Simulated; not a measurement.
According to the unnamed program at the PBEsol level (PAW), Nb3Sn in the A15 (Cr3Si type) structure (Pm-3n) relaxes to a = 5.258 Å. Against the elements it lies at -0.21 eV/atom, with no fitted shifts.

Electronic character: metallic (no gap). Gap from PBEsol with spin–orbit coupling: none (metallic).

An equation-of-state fit gives a bulk modulus of 1760 kbar. The relaxed-ion elastic constants in GPa are C11 = 272, C12 = 129, C44 = 33.7. The elastic constants imply a Debye temperature near 287 K. The highest mode at Γ lies at 209 cm⁻¹.

Measured, for comparison: a (Å) 5.289 [temperature not stated; as given in arXiv:2406.00817] against 5.258; B₀ (GPa) 165 [0 K or low temperature; 4 K; as given in Z. W. Lu, Barry M. Klein, Physical Review Letters (1997), arXiv:cond-mat/9704251] against 176; K_Hill (GPa) 160 [room temperature; 300 K; as given in Z. W. Lu, Barry M. Klein, Physical Review Letters (1997), arXiv:cond-mat/9704251] against 177. The calculation is for a static lattice.

The PBEsol relaxation kept the symmetry of its start. The run is not spin-polarised. As this level gives no gap, shear constants depend on the k-mesh and smearing (Fermi–Dirac, 0.1 eV here). As this level gives no gap, phonon frequencies hold no LO–TO term and depend on the k-mesh and smearing (Fermi–Dirac, 0.1 eV here). The references are the lowest solids computed at this level, not always the standard phases. Scalar-relativistic: spin–orbit coupling is off unless named, which matters more the heavier the elements.

Potentials: the earlier of the program's two PAW sets. The files were generated under PBE; for other functionals the program regenerates the frozen cores, and for LDA and PBEsol the local potential too.
